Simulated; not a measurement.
Superlattices of relaxed bulk BiTe (Fm-3m, 34.37 Å³/atom, gap on the mesh 0.00 eV) and CdTe in the same structure; m/n counts planes of the exchanged element, first for BiTe. Cell and atoms are relaxed, and the formation energy counts from both relaxed end members.

Method: DFT PBE, scalar-relativistic, plane waves, PAW.

Cutoff 420 eV, Gaussian smearing of 0.10 eV, energies at zero smearing, symmetry of each start kept, no spin polarisation.

```json
{"start": "4/2 along [001]", "atoms": "12", "k mesh": "8×8×2", "formation energy (meV/atom)": "-6.7", "volume (Å³/atom)": "33.11"}
{"start": "2/1 along [110]", "atoms": "6", "k mesh": "8×8×8", "formation energy (meV/atom)": "-15.2", "volume (Å³/atom)": "33.11"}
{"start": "3/1 along [001]", "atoms": "8", "k mesh": "8×8×4", "formation energy (meV/atom)": "-7.7", "volume (Å³/atom)": "33.30"}
{"start": "1/5 along [111]", "atoms": "12", "k mesh": "12×12×2", "formation energy (meV/atom)": "-35.3", "volume (Å³/atom)": "29.95"}
```

Zero in every row: gap on the mesh (eV).

Spin-orbit coupling is left out, which matters for the bands of heavy elements.

Small energy differences in metals hang on the k mesh (about 10 mJ/m² or 1 to 2 meV/atom on the mesh of the relaxation).

Timing: 9 timed runs behind this (inputs of 2 to 12 atoms) took 3.4 s to 3.9 min of wall time each (median 23 s), on 1 to 2 threads of AMD EPYC 9R45 (Zen 5) or Intel Xeon 6975P-C (Granite Rapids), where recorded. Some hosts were shared, so the times are rough. The program was a development build.
